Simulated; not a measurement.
SnO:
```
CELL_PARAMETERS angstrom
      3.83822     0.00000     0.00000
      0.00000     3.83822     0.00000
      0.00000     0.00000     4.76177
ATOMIC_POSITIONS crystal
  Sn 0.00000 0.50000 0.24314
  Sn 0.50000 0.00000 0.75686
  O  0.50000 0.50000 0.00000
  O  0.00000 0.00000 0.00000
```

Relaxed with PBE+D3(BJ). Special points in fractions of this cell's reciprocal vectors: Γ (0.000, 0.000, 0.000); X (0.000, 0.500, 0.000); M (0.500, 0.500, 0.000); Z (0.000, 0.000, 0.500); R (0.000, 0.500, 0.500); A (0.500, 0.500, 0.500).

Problem. List the band energies nearest the Fermi level at these points for plane-wave PAW PBE+D3(BJ) with spin–orbit coupling.

Solution. In eV from the Fermi level; about four levels below and three above (degenerate sets whole), none deeper than 8.9 eV; points with the same levels are listed once.

```tsv
k	below	above
Γ	-3.03 -3.03 -0.01 -0.01	2.14 2.14 4.38 4.38
X	-2.69 -2.69 -2.69 -2.69	3.27 3.27 3.27 3.27
M	-0.01 -0.01 -0.01 -0.01	4.55 4.55 4.55 4.55
Z	-3.01 -3.01 -2.10 -2.10	1.71 1.71 2.66 2.66
R	-1.69 -1.69 -1.69 -1.69	2.68 2.68 2.68 2.68
A	-2.42 -2.42 -2.42 -2.42	2.32 2.32 2.32 2.32
```

Space group P4/nmm. The cell was relaxed with PBE+D3(BJ) under the symmetry of its start. The measured gap is 0.70 eV (temperature not stated; as given in David Waroquiers, Aurélien Lherbier, Anna Miglio et al., Physical Review B (2013), arXiv:1302.6756), which this level misses. The Fermi level of a semimetal is unsure by some 0.05 eV on such meshes.

Potentials: the later of the program's two PAW sets.
